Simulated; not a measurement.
**CsPbBr3, first-principles data**

CsPbBr3:
```xyz
5
Lattice="5.9341 0.0000 0.0000 0.0000 5.9341 0.0000 0.0000 0.0000 5.9341" Properties=species:S:1:pos:R:3 pbc="T T T"
Cs     0.0000     0.0000     0.0000
Pb     2.9670     2.9670     2.9670
Br     0.0000     2.9670     2.9670
Br     2.9670     2.9670     0.0000
Br     2.9670     0.0000     2.9670
```

Space group Pm-3m (No. 221), cubic perovskite; conventional cell a = b = c = 5.934 Å, α = β = γ = 90.00°.

Method: DFT-r²SCAN with PAW potentials. The cell and atoms are relaxed at this level. Other levels are named where they apply.

**Cell and energy**

| Item | Value |
|---|---|
| Volume per atom | 41.79 Å³ |
| Density | 4.61 g/cm³ |
| Formation energy from the elements (no fitted shifts) | -143 kJ/mol of atoms |

**Electronic structure**

| Item | Value |
|---|---|
| Band gap | 2.03 eV (direct) |
| Valence-band maximum | at R |
| Conduction-band minimum | at R |
| Electron effective mass with spin–orbit coupling | 0.13 mₑ (isotropic) |
| Hole effective mass | 0.17 mₑ (isotropic) |
| Hole effective mass with spin–orbit coupling | 0.12 mₑ (isotropic) |
| HSE06 gap on the r²SCAN cell | 2.22 eV |
| Gap with spin–orbit coupling | 0.75 eV |

**Mechanics**

| Item | Result |
|---|---|
| Bulk modulus (Birch–Murnaghan fit) | 21.0 GPa |
| Pressure derivative B′ | 4.7 |

**Charges**

| Item | Result |
|---|---|
| Bader charges | Cs +0.90, Pb +1.19, Br -0.70 e |

Measured values beside these (the calculation is for a static lattice, so differences also hold thermal and zero-point effects unless the basis says static lattice):

| quantity | measured | r²SCAN | basis and source |
|---|---|---|---|
| a (Å) | 5.874 | 5.934 | high temperature; as given in Roberto L. Moreira, Anderson Dias, Journal of Physics and Chemistry of Solids (2007), arXiv:cond-mat/0703451 |

This is a known high-temperature phase of the composition, computed here at zero pressure and temperature. The cell was relaxed with r²SCAN under the symmetry of its start; its stability against distortions is not shown here. The references are the lowest solids computed at this level, not always the standard phases. Spin–orbit coupling is left out wherever it is not named.

Potentials: the later of the program's two PAW sets.
